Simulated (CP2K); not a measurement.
# HF (hydrogen fluoride): a chain of runs

Aim: a geometry optimisation (singlet HF, AM1), then energy and gradient (doublet HF+, AM1), then a geometry optimisation (doublet HF+, AM1), then energy and gradient (singlet HF, AM1) of FH. 

The calculation is run with CP2K 2026.2.

1 further run of the same task is left out (it didn't finish).

**Measured values to compare with.**

From NIST CCCBDB, for the gas: adiabatic ionisation energy 16.03 eV; dipole moment 1.82 D.

From Active Thermochemical Tables, for the gas at 298.15 K: heat of formation -65.2 kcal/mol.

The results are compared with them further down.

### 1 The system as given

The species is HF (2 atoms), meant as a singlet with charge 0. As SMILES, `F`. The coordinates come from a PBE0-D4/def2-TZVP relaxation. The run starts from this shape.

Bond lengths: F1–H2 0.920 Å.

### 2 A geometry optimisation at AM1 (run 1)

Contents of calc.inp:

```
&GLOBAL
    PROJECT calc
    RUN_TYPE GEO_OPT
    PRINT_LEVEL LOW
&END
&FORCE_EVAL
    METHOD QS
    &DFT
        &QS
            METHOD AM1
            EPS_DEFAULT 1.0E-10
            &SE
                &COULOMB
                    CUTOFF [angstrom] 50
                    RC_RANGE [angstrom] 0
                &END
                &EXCHANGE
                    CUTOFF [angstrom] 50
                    RC_RANGE [angstrom] 0
                &END
            &END
        &END
        # cluster boundary conditions
        &POISSON
            PERIODIC NONE
            POISSON_SOLVER ANALYTIC
        &END
        &SCF
            SCF_GUESS ATOMIC
            EPS_SCF 1.0E-07
            MAX_SCF 100
            ADDED_MOS 4
            &DIAGONALIZATION
                ALGORITHM STANDARD
            &END
            &MIXING
                METHOD DIRECT_P_MIXING
                ALPHA 0.4
            &END
        &END
        # extra output
        &PRINT
            &MOMENTS
                PERIODIC F
                REFERENCE COM
                MAX_MOMENT 1
            &END
            &MULLIKEN OFF
            &END
            &HIRSHFELD OFF
            &END
        &END
    &END
    # atoms, cell and kinds
    &SUBSYS
        # vacuum box
        &CELL
            ABC 8.8 8.3 8.4
            PERIODIC NONE
        &END
        &COORD
            F      4.010000     4.294600     4.003600
            H      4.790000     4.005400     4.396400
        &END
    &END
&END
# ionic moves
&MOTION
    &GEO_OPT
        OPTIMIZER LBFGS
        MAX_ITER 100
        MAX_FORCE 4.5E-04
        RMS_FORCE 3.0E-04
    &END
    # extra output
    &PRINT
        &TRAJECTORY
            &EACH
                GEO_OPT 1
            &END
        &END
        &FORCES ON
            &EACH
                GEO_OPT 1
            &END
        &END
        &RESTART OFF
        &END
        &RESTART_HISTORY OFF
        &END
    &END
&END
```

Launch:

```console
OMP_NUM_THREADS=1 cp2k.psmp calc.inp > calc.out
```

Output:

```text
CP2K| version string:                                       CP2K version 2026.2
[...]
 GLOBAL| Method name                                                        CP2K
[...]
 GLOBAL| Run type                                                        GEO_OPT
[...]
 *** WARNING in qs_environment.F:2210 :: More added MOs requested than     ***
 *** available. The full set of unoccupied MOs will be used. Use           ***
 *** 'ADDED_MOS -1' to always use all available MOs and to get rid of this ***
[...]
                             - Atoms:                                          2
[...]
                             - Spherical basis functions:                      5
[...]
 Number of electrons:                                                          8
[...]
     1 P_Mix/Diag. 0.40E+00    0.0     0.60369427       -17.2116201480 -1.72E+01
[...]
  *** SCF run converged in    12 steps ***
[...]
 ENERGY| Total FORCE_EVAL ( QS ) energy [hartree]            -18.365045872274813
[...]
 OPT| Step number                                                              1
[...]
 OPT| Total energy [hartree]                                      -18.3709158065
[...]
 OPT| Step number                                                              4
[...]
 OPT| Total energy [hartree]                                      -18.3741138762
[...]
 OPT| Step number                                                              5
[...]
 OPT| Total energy [hartree]                                      -18.3741139087
[...]
 ***                    GEOMETRY OPTIMIZATION COMPLETED                      ***
[...]
     1 P_Mix/Diag. 0.40E+00    0.0     2.4714E-13       -18.3741139087 -1.84E+01
  *** SCF run converged in     1 steps ***
  Core-core repulsion energy [eV]:                             88.88061236075593
  Core Hamiltonian energy [eV]:                              -852.93890045796491
  Two-electron integral energy [eV]:                          528.14644300827661
  Electronic energy [eV]:                                    -588.86567895382655
  Total energy [eV]:                                         -499.98506659307071
  Atomic reference energy [eV]:                               496.76551424425378
  Heat of formation [kcal/mol]:                               -74.24464681958473
[...]
 SE_DIPOLE| Moment [Debye]         -1.47165647       0.54564494      -0.74111110
 SE_DIPOLE| Derivative [a.u.]       0.00000000       0.00000000       0.00000000
 ENERGY| Total FORCE_EVAL ( QS ) energy [hartree]            -18.374113908675930
[...]
```

Run time: 0.26 s. Hardware: 1 thread of Arm Neoverse V2, shared host.

Step by step:

```
step  energy from the first frame kept (eV)  largest force (eV/Å)
   1                                 0.0000                3.8938
   2                                -0.0777                1.0983
   3                                -0.0868                0.1809
   4                                -0.0870                0.0111
   5                                -0.0870                0.0001
   6                                -0.0870                0.0001
```

After the run. Bond lengths: F1–H2 0.826 Å.

### 3 The doublet cation: energy and forces at AM1 (run 2)

Contents of mol.inp:

```
&GLOBAL
  PROJECT mol
  RUN_TYPE ENERGY_FORCE
  PRINT_LEVEL MEDIUM
&END GLOBAL

&FORCE_EVAL
  METHOD QS
  &DFT
    CHARGE 1
    MULTIPLICITY 2
    UKS T
    # Quickstep
    &QS
      METHOD AM1
      EPS_DEFAULT 1.0E-10
      &SE
        &COULOMB
          CUTOFF [angstrom] 50
          RC_RANGE [angstrom] 0
        &END COULOMB
        &EXCHANGE
          CUTOFF [angstrom] 50
          RC_RANGE [angstrom] 0
        &END EXCHANGE
      &END SE
    &END QS
    &POISSON
      PERIODIC NONE
      POISSON_SOLVER ANALYTIC
    &END POISSON
    &SCF
      SCF_GUESS ATOMIC
      EPS_SCF 1.0E-07
      MAX_SCF 100
      ADDED_MOS 8
      &DIAGONALIZATION
        ALGORITHM STANDARD
      &END DIAGONALIZATION
      &MIXING
        METHOD DIRECT_P_MIXING
        ALPHA 0.4
      &END MIXING
    &END SCF
    # extra output
    &PRINT
      &MOMENTS
        PERIODIC F
        REFERENCE COM
        MAX_MOMENT 1
      &END MOMENTS
      &MO ON
        ENERGIES T
        OCCUPATION_NUMBERS T
        NDIGITS 6
        &EACH
          QS_SCF 0
        &END EACH
        ADD_LAST NUMERIC
      &END MO
      &HIRSHFELD OFF
      &END HIRSHFELD
    &END PRINT
  &END DFT
  &SUBSYS
    &CELL
      ABC 8.7 8.3 8.4
      PERIODIC NONE
    &END CELL
    &COORD
      F      3.999721     4.279873     4.023603
      H      4.700279     4.020127     4.376397
    &END COORD
  &END SUBSYS
  &PRINT
    &FORCES ON
    &END FORCES
  &END PRINT
&END FORCE_EVAL
```

Launch:

```console
OMP_NUM_THREADS=1 cp2k.psmp -i mol.inp -o mol.out
```

Output:

```text
CP2K| version string:                                       CP2K version 2026.2
[...]
 GLOBAL| Method name                                                        CP2K
[...]
 GLOBAL| Run type                                                   ENERGY_FORCE
[...]
 *** WARNING in qs_environment.F:2191 :: More ADDED_MOs requested for beta ***
 *** spin than available.                                                  ***
 *** WARNING in qs_environment.F:2210 :: More added MOs requested than     ***
 *** available. The full set of unoccupied MOs will be used. Use           ***
 *** 'ADDED_MOS -1' to always use all available MOs and to get rid of this ***
[...]
                             - Atoms:                                          2
[...]
                             - Spherical basis functions:                      5
[...]
 Number of electrons:                                                          4
[...]
     1 P_Mix/Diag. 0.40E+00    0.0     0.68006122       -16.2347341040 -1.62E+01
[...]
    15 DIIS/Diag.  0.16E-07    0.0     0.00000010       -17.8682457985 -1.31E-13
  *** SCF run converged in    15 steps ***
  Core-core repulsion energy [eV]:                             88.88058810818207
  Core Hamiltonian energy [eV]:                              -762.04771919019038
  Two-electron integral energy [eV]:                          373.89487163321070
  Electronic energy [eV]:                                    -575.10028337358494
  Total energy [eV]:                                         -486.21969526540289
  Atomic reference energy [eV]:                               496.76551424425378
  Heat of formation [kcal/mol]:                               243.19238225642692
[...]
 SE_DIPOLE| Moment [Debye]         -1.75059323       0.64906773      -0.88158124
 SE_DIPOLE| Derivative [a.u.]       0.00000000       0.00000000       0.00000000
 ENERGY| Total FORCE_EVAL ( QS ) energy [hartree]            -17.868245798467647
 FORCES| Atomic forces [hartree/bohr]
 FORCES|   Atom     x               y               z               |f|
 FORCES|      1 -3.55426537E-02  1.31781553E-02 -1.78989248E-02   4.19203473E-02
 FORCES|      2  3.55426537E-02 -1.31781553E-02  1.78989248E-02   4.19203473E-02
 FORCES| Sum     0.00000000E+00  0.00000000E+00  0.00000000E+00
 FORCES| Total atomic force                                       0.00000000E+00
[...]
```

Wall time 0.22 s (1 thread of Arm Neoverse V2, shared host).

### 4 The doublet cation: a structure relaxation at AM1 (run 3)

Contents of mol.inp:

```
&GLOBAL
    PROJECT_NAME mol
    RUN_TYPE GEO_OPT
    PRINT_LEVEL LOW
&END GLOBAL

&FORCE_EVAL
    METHOD QUICKSTEP
    &DFT
        CHARGE 1
        MULTIPLICITY 2
        SPIN_POLARIZED T
        &QS
            METHOD AM1
            EPS_DEFAULT 1.0E-10
            &SE
                &COULOMB
                    CUTOFF [angstrom] 50
                    RC_RANGE [angstrom] 0
                &END COULOMB
                &EXCHANGE
                    CUTOFF [angstrom] 50
                    RC_RANGE [angstrom] 0
                &END EXCHANGE
            &END SE
        &END QS
        &POISSON
            PERIODIC NONE
            POISSON_SOLVER ANALYTIC
        &END POISSON
        &SCF
            SCF_GUESS ATOMIC
            EPS_SCF 1.0E-07
            MAX_SCF 100
            ADDED_MOS 8
            &DIAGONALIZATION
                ALGORITHM STANDARD
            &END DIAGONALIZATION
            &MIXING
                METHOD DIRECT_P_MIXING
                ALPHA 0.4
            &END MIXING
        &END SCF
        &PRINT
            &MOMENTS
                PERIODIC F
                REFERENCE COM
                MAX_MOMENT 1
            &END MOMENTS
            &MULLIKEN OFF
            &END MULLIKEN
            &HIRSHFELD OFF
            &END HIRSHFELD
        &END PRINT
    &END DFT
    &SUBSYS
        &CELL
            ABC 8.7 8.3 8.4
            PERIODIC NONE
        &END CELL
        &COORD
            F      3.999721     4.279873     4.023603
            H      4.700279     4.020127     4.376397
        &END COORD
    &END SUBSYS
&END FORCE_EVAL

&MOTION
    &GEO_OPT
        OPTIMIZER LBFGS
        MAX_ITER 100
        MAX_FORCE 4.5E-04
        RMS_FORCE 3.0E-04
    &END GEO_OPT
    &PRINT
        &TRAJECTORY
            &EACH
                GEO_OPT 1
            &END EACH
        &END TRAJECTORY
        &FORCES ON
            &EACH
                GEO_OPT 1
            &END EACH
        &END FORCES
        &RESTART OFF
        &END RESTART
        &RESTART_HISTORY OFF
        &END RESTART_HISTORY
    &END PRINT
&END MOTION
```

Launch:

```console
OMP_NUM_THREADS=1 cp2k.psmp -i mol.inp > mol.out 2>&1
```

Output:

```text
CP2K| version string:                                       CP2K version 2026.2
[...]
 GLOBAL| Method name                                                        CP2K
[...]
 GLOBAL| Run type                                                        GEO_OPT
[...]
 *** WARNING in qs_environment.F:2191 :: More ADDED_MOs requested for beta ***
 *** spin than available.                                                  ***
 *** WARNING in qs_environment.F:2210 :: More added MOs requested than     ***
 *** available. The full set of unoccupied MOs will be used. Use           ***
 *** 'ADDED_MOS -1' to always use all available MOs and to get rid of this ***
[...]
                             - Atoms:                                          2
[...]
                             - Spherical basis functions:                      5
[...]
 Number of electrons:                                                          4
[...]
     1 P_Mix/Diag. 0.40E+00    0.0     0.68006122       -16.2347341040 -1.62E+01
[...]
  *** SCF run converged in    15 steps ***
[...]
 ENERGY| Total FORCE_EVAL ( QS ) energy [hartree]            -17.868245798467647
[...]
 OPT| Step number                                                              1
[...]
 OPT| Total energy [hartree]                                      -17.8696357791
[...]
 OPT| Step number                                                              2
[...]
 OPT| Total energy [hartree]                                      -17.8696357801
[...]
 ***                    GEOMETRY OPTIMIZATION COMPLETED                      ***
[...]
     1 P_Mix/Diag. 0.40E+00    0.0     0.00000002       -17.8696357801 -1.79E+01
  *** SCF run converged in     1 steps ***
  Core-core repulsion energy [eV]:                             86.45488802259359
  Core Hamiltonian energy [eV]:                              -761.90590046608497
  Two-electron integral energy [eV]:                          378.38698770965328
  Electronic energy [eV]:                                    -572.71240661125830
  Total energy [eV]:                                         -486.25751858866465
  Atomic reference energy [eV]:                               496.76551424425378
  Heat of formation [kcal/mol]:                               242.32015563208071
[...]
 SE_DIPOLE| Moment [Debye]         -1.82236926       0.67568014      -0.91772693
 SE_DIPOLE| Derivative [a.u.]       0.00000000       0.00000000       0.00000000
 ENERGY| Total FORCE_EVAL ( QS ) energy [hartree]            -17.869635780082021
[...]
```

Run time: 0.3 s. Hardware: 1 thread of Arm Neoverse V2, shared host.

Steps, from the record of the run:

```csv
step,energy from the first frame kept (eV),largest force (eV/Å)
1,0.0000,0.0016
2,0.0000,0.0002
3,0.0000,0.0002
```

After the run. Bond lengths: F1–H2 0.863 Å.

### 5 Energy and forces at AM1 (run 4)

Contents of qs.inp:

```
&force_eval
  method QS
  &dft
    &qs
      method AM1
      eps_default 1.0E-10
      &se
        &coulomb
          cutoff [angstrom] 50
          rc_range [angstrom] 0
        &end coulomb
        &exchange
          cutoff [angstrom] 50
          rc_range [angstrom] 0
        &end exchange
      &end se
    &end qs
    &poisson
      periodic NONE
      poisson_solver ANALYTIC
    &end poisson
    &scf
      scf_guess ATOMIC
      eps_scf 1.0E-07
      max_scf 100
      added_mos 4
      &diagonalization
        algorithm STANDARD
      &end diagonalization
      &mixing
        method DIRECT_P_MIXING
        alpha 0.4
      &end mixing
    &end scf
    &print
      &moments
        periodic F
        reference COM
        max_moment 1
      &end moments
      &mo ON
        energies T
        occupation_numbers T
        ndigits 6
        &each
          qs_scf 0
        &end each
        add_last NUMERIC
      &end mo
      &hirshfeld OFF
      &end hirshfeld
    &end print
  &end dft
  &subsys
    &cell
      abc 8.7 8.3 8.4
      periodic NONE
    &end cell
    &coord
      F      3.984094     4.285667     4.015733
      H      4.715906     4.014333     4.384267
    &end coord
  &end subsys
  &print
    &forces ON
    &end forces
  &end print
&end force_eval
&global
  project_name qs
  run_type ENERGY_FORCE
  print_level MEDIUM
&end global
```

Launch:

```console
OMP_NUM_THREADS=1 cp2k.psmp qs.inp > qs.out
```

Output:

```text
CP2K| version string:                                       CP2K version 2026.2
[...]
 GLOBAL| Method name                                                        CP2K
[...]
 GLOBAL| Run type                                                   ENERGY_FORCE
[...]
 *** WARNING in qs_environment.F:2210 :: More added MOs requested than     ***
 *** available. The full set of unoccupied MOs will be used. Use           ***
 *** 'ADDED_MOS -1' to always use all available MOs and to get rid of this ***
[...]
                             - Atoms:                                          2
[...]
                             - Spherical basis functions:                      5
[...]
 Number of electrons:                                                          8
[...]
     1 P_Mix/Diag. 0.40E+00    0.0     0.60067823       -17.1629555849 -1.72E+01
[...]
    12 DIIS/Diag.  0.47E-08    0.0     8.6684E-09       -18.3725122670 -7.71E-13
  *** SCF run converged in    12 steps ***
  Core-core repulsion energy [eV]:                             86.45486223880427
  Core Hamiltonian energy [eV]:                              -851.59498194928779
  Two-electron integral energy [eV]:                          530.39727200983975
  Electronic energy [eV]:                                    -586.39634594436791
  Total energy [eV]:                                         -499.94148370556371
  Atomic reference energy [eV]:                               496.76551424425378
  Heat of formation [kcal/mol]:                               -73.23960147794746
[...]
 SE_DIPOLE| Moment [Debye]         -1.48048546       0.54891973      -0.74555928
 SE_DIPOLE| Derivative [a.u.]       0.00000000       0.00000000       0.00000000
 ENERGY| Total FORCE_EVAL ( QS ) energy [hartree]            -18.372512266960943
 FORCES| Atomic forces [hartree/bohr]
 FORCES|   Atom     x               y               z               |f|
 FORCES|      1  3.73073301E-02 -1.38324421E-02  1.87876389E-02   4.40016899E-02
 FORCES|      2 -3.73073301E-02  1.38324421E-02 -1.87876389E-02   4.40016899E-02
 FORCES| Sum     0.00000000E+00  0.00000000E+00  0.00000000E+00
 FORCES| Total atomic force                                       0.00000000E+00
[...]
```

It took 0.2 s on 1 thread of Arm Neoverse V2, shared host.

### 6 What came out

| quantity | value |
| --- | --- |
| run 1, AM1: total energy at the end | -18.37411 Eh |
| run 1, AM1: dipole moment | 1.74 D |
| run 1, AM1: bond length | 0.826 Å |
| run 1, AM1: heat of formation | -74.2 kcal/mol |
| doublet cation, run 2: total energy | -17.86825 Eh |
| doublet cation, run 2: HOMO energy (highest over α and β) | -27.48 eV |
| doublet cation, run 2: LUMO energy (lowest over α and β) | -13.47 eV |
| doublet cation, run 2: heat of formation at this unrelaxed shape | 243.2 kcal/mol |
| doublet cation, run 2: largest force on an atom | 2.156 eV/Å |
| doublet cation, run 3: total energy at the end | -17.86964 Eh |
| doublet cation, run 3: bond length | 0.863 Å |
| doublet cation, run 3: heat of formation | 242.3 kcal/mol |
| run 4, AM1: total energy | -18.37251 Eh |
| run 4, AM1: dipole moment | 1.75 D |
| run 4, AM1: HOMO energy | -14.05 eV |
| run 4, AM1: LUMO energy | 6.25 eV |
| run 4, AM1: HOMO–LUMO gap | 20.30 eV |
| run 4, AM1: heat of formation at this unrelaxed shape | -73.2 kcal/mol |
| run 4, AM1: largest force on an atom | 2.263 eV/Å |
| adiabatic ionisation energy (to the doublet cation, no zero-point term) | 13.728 eV |

In words: The adiabatic ionisation energy (to the doublet cation, no zero-point term) is 13.73 eV (317 kcal/mol). The largest force (run 4, AM1) is 2.26 eV/Å: the shape isn't a stationary point for this species at this level. The measured adiabatic value is 16.03 eV (NIST CCCBDB), which includes the change in zero-point energy. The optimisation (run 1, AM1) took 5 steps. Experiment gives 1.82 D for the dipole moment (NIST CCCBDB), so the computed value is 0.08 D (5 %) too low. The measured heat of formation at 298 K is -65.2 kcal/mol (Active Thermochemical Tables); the method is off by -9.1 kcal/mol.
